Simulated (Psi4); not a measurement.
# HF/3-21G run of SO2F2 (sulfuryl fluoride)

Aim: the vertical electron affinity of SO2F2 (sulfuryl fluoride) at HF/3-21G, from 2 runs. 

Program for the calculation: Psi4 1.11.

1 further run of the same task is left out (set aside as unsound or not needed). Runs told in other sessions of the task aren't counted.

**The experiment to reproduce.**

NIST CCCBDB quotes, for the gas: dipole moment 1.12 D.

The results are compared with them further down.

## Step 1: The system as given

The species is SO2F2 (5 atoms), meant as a singlet with charge 0. SMILES: `O=S(=O)(F)F`. The coordinates come from a PBE0-D4/def2-TZVP relaxation.

Bond lengths: O1–S2 1.404 Å, S2–O3 1.404 Å, S2–F4 1.539 Å, S2–F5 1.539 Å. Angles: O1–S2–O3 124.9°, O1–S2–F4 108.1°, O1–S2–F5 108.1°, O3–S2–F4 108.1°, O3–S2–F5 108.1°, F4–S2–F5 95.6°.

## Step 2: Energy and forces at HF/3-21G

f2o2s.xyz reads:

```xyz
5
F2O2S
O     -0.388200    -0.151100     1.421700
S      0.070900    -0.096900     0.095900
O      1.129600    -0.862200    -0.418700
F     -1.140900    -0.267600    -0.837400
F      0.328600     1.377800    -0.261400
```

f2o2s.py reads:

```python
import psi4

psi4.set_memory('1600 MB')
psi4.set_num_threads(1)
psi4.set_output_file('f2o2s.out', False)

with open('f2o2s.xyz') as f:
    atoms = ''.join(f.readlines()[2:])
m = psi4.geometry('0 1\n' + atoms + 'symmetry c1')

psi4.set_options({
    'puream': True,
    'e_convergence': 1e-09,
    'd_convergence': 1e-08,
    'scf_type': 'pk',
})

e = psi4.gradient('hf/3-21G')
print('gradient / Eh bohr^-1')
print(e.np.round(6))
```

On the command line:

```sh
$ python f2o2s.py
```

f2o2s.out:

```text
[...]
  Running in c1 symmetry.
[...]
  Nuclear repulsion =  291.836081150759412
[...]
  Multiplicity = 1
[...]
  Nalpha       = 25
  Nbeta        = 25
[...]
    Number of basis functions: 49
[...]
   @RHF iter   1:  -741.69092199619524    6.79797e-01   1.45927e-02 ADIIS/DIIS
[...]
   @RHF iter  12:  -741.94896621168971   -1.02318e-12   5.97479e-09 DIIS
[...]
    Orbital Energies [Eh]
    ---------------------
    Doubly Occupied:
       1A    -91.772447     2A    -26.297791     3A    -26.296766
       4A    -20.543297     5A    -20.543202     6A     -9.352367
       7A     -7.029996     8A     -7.026191     9A     -7.024722
      10A     -1.820739    11A     -1.726204    12A     -1.576836
      13A     -1.493004    14A     -1.001507    15A     -0.893307
      16A     -0.832332    17A     -0.826066    18A     -0.765219
      19A     -0.748442    20A     -0.734200    21A     -0.668213
      22A     -0.610397    23A     -0.599715    24A     -0.562183
      25A     -0.552838
[...]
  @RHF Final Energy:  -741.94896621168971
   => Energetics <=
    Nuclear Repulsion Energy =            291.8360811507594121
    One-Electron Energy =               -1604.9741342160145905
    Two-Electron Energy =                 571.1890868535655272
    Total Energy =                       -741.9489662116897080
[...]
 Multipole Moments:
 ------------------------------------------------------------------------------------
     Multipole            Electronic (a.u.)      Nuclear  (a.u.)        Total (a.u.)
 ------------------------------------------------------------------------------------
 L = 1.  Multiply by 2.5417464519 to convert [e a0] to [Debye]
 Dipole X            :         -0.9402329            0.7479968           -0.1922360
 Dipole Y            :          1.2850156           -1.0223140            0.2627016
 Dipole Z            :         -1.2720645            1.0118444           -0.2602201
 Magnitude           :                                                    0.4167509
[...]
  -Total Gradient:
     Atom            X                  Y                   Z
    ------   -----------------  -----------------  -----------------
       1        0.058892399836     0.006805357181    -0.169676125228
       2        0.032744833365    -0.044779035307     0.044196419933
       3       -0.135558313001     0.097931170261     0.066078995025
       4        0.052598480030     0.004306674737     0.041725470382
       5       -0.008677400230    -0.064264166872     0.017675239888
[...]
```

Standard output:

```text
gradient / Eh bohr^-1
[[ 0.058892  0.006805 -0.169676]
 [ 0.032745 -0.044779  0.044196]
 [-0.135558  0.097931  0.066079]
 [ 0.052598  0.004307  0.041725]
 [-0.008677 -0.064264  0.017675]]
```

Wall time 4.2 s (1 thread of Intel Xeon Platinum 8259CL at 2.50GHz (Skylake/Cascade Lake), shared host); peak memory 0.19 GiB.

## Step 3: The doublet anion: a single-point energy at UHF/3-21G

job.inp reads:

```
memory 1600 mb

molecule {
  -1 2
  O     -0.388200    -0.151100     1.421700
  S      0.070900    -0.096900     0.095900
  O      1.129600    -0.862200    -0.418700
  F     -1.140900    -0.267600    -0.837400
  F      0.328600     1.377800    -0.261400
  symmetry c1
  no_reorient
  no_com
}

set globals {
  basis 3-21G
  reference uhf
  puream true
  e_convergence 1e-09
  d_convergence 1e-08
  scf_type pk
  maxiter 100
}

e_tot = energy('scf')
print_variables()
```

On the command line:

```sh
$ psi4 job.inp job.out -n 1
```

job.out:

```text
[...]
  Running in c1 symmetry.
[...]
  Nuclear repulsion =  291.836081150759412
[...]
  Multiplicity = 2
[...]
  Nalpha       = 26
  Nbeta        = 25
[...]
    Number of basis functions: 49
[...]
   @UHF iter   1:  -741.59766973890453    7.73050e-01   1.46231e-02 DIIS/ADIIS
[...]
   @UHF iter  21:  -741.81747766553667   -4.66116e-12   8.59188e-09 DIIS
[...]
   @S^2 Observed:                7.671846966E-01
[...]
    Orbital Energies [Eh]
    ---------------------
    Alpha Occupied:
       1A    -91.361185     2A    -25.916136     3A    -25.914988
       4A    -20.216666     5A    -20.216558     6A     -8.958471
       7A     -6.628184     8A     -6.624844     9A     -6.620603
      10A     -1.486406    11A     -1.399413    12A     -1.270441
      13A     -1.186485    14A     -0.710779    15A     -0.586287
      16A     -0.518728    17A     -0.499817    18A     -0.430598
      19A     -0.423901    20A     -0.420114    21A     -0.380544
      22A     -0.339226    23A     -0.318846    24A     -0.258595
      25A     -0.253035    26A      0.091047
    Alpha Virtual:
[...]
  @UHF Final Energy:  -741.81747766553667
   => Energetics <=
    Nuclear Repulsion Energy =            291.8360811507594121
    One-Electron Energy =               -1622.1129112562798582
    Two-Electron Energy =                 588.4593524399838316
    Total Energy =                       -741.8174776655366713
  UHF NO Occupations:
  HONO-2 :   24  A 1.9982936
  HONO-1 :   25  A 1.9940855
  HONO-0 :   26  A 1.0000000
  LUNO+0 :   27  A 0.0059145
  LUNO+1 :   28  A 0.0017064
[...]
 Multipole Moments:
 ------------------------------------------------------------------------------------
     Multipole            Electronic (a.u.)      Nuclear  (a.u.)        Total (a.u.)
 ------------------------------------------------------------------------------------
 L = 1.  Multiply by 2.5417464519 to convert [e a0] to [Debye]
 Dipole X            :          0.3556161           -0.4631719           -0.1075557
 Dipole Y            :         -0.4824154            0.6330583            0.1506429
 Dipole Z            :          0.4780758           -0.6251214           -0.1470456
 Magnitude           :                                                    0.2363978
[...]
```

Run time: 3.6 s. Hardware: 1 thread of Intel Xeon Platinum 8259CL at 2.50GHz (Skylake/Cascade Lake), shared host; peak memory 0.19 GiB.

## Step 4: Outcome

At HF/3-21G:

| quantity | value |
| --- | --- |
| singlet SO2F2: total energy | -741.94897 Eh |
| singlet SO2F2: dipole moment | 1.06 D |
| singlet SO2F2: HOMO energy | -15.04 eV |
| singlet SO2F2: LUMO energy | 4.67 eV |
| singlet SO2F2: HOMO–LUMO gap | 19.71 eV |
| singlet SO2F2: largest force on an atom | 9.246 eV/Å |
| doublet anion: total energy | -741.81748 Eh |
| doublet anion: HOMO energy (highest over α and β) | 2.48 eV |
| doublet anion: LUMO energy (lowest over α and β) | 12.56 eV |
| doublet anion: ⟨S²⟩ | 0.767 |
| vertical electron affinity (to the doublet anion) | -3.578 eV |

The anion lies 3.58 eV (83 kcal/mol) above the neutral: the electron isn't bound at this level, and such a value depends on the basis. Without diffuse functions anions come out too high. Hartree–Fock misses the correlation that binds many anions. The largest force (singlet SO2F2) is 9.25 eV/Å: too large for a shape near rest; a basis without polarisation functions on a geometry from another level can give that. At HF/3-21G: Experiment gives 1.12 D for the dipole moment (NIST CCCBDB), so the computed value is 0.06 D (5 %) too low. The HOMO (doublet anion) lies at positive energy, 2.48 eV: the electron is unbound at this level or held by a compact basis; values depend on the basis.
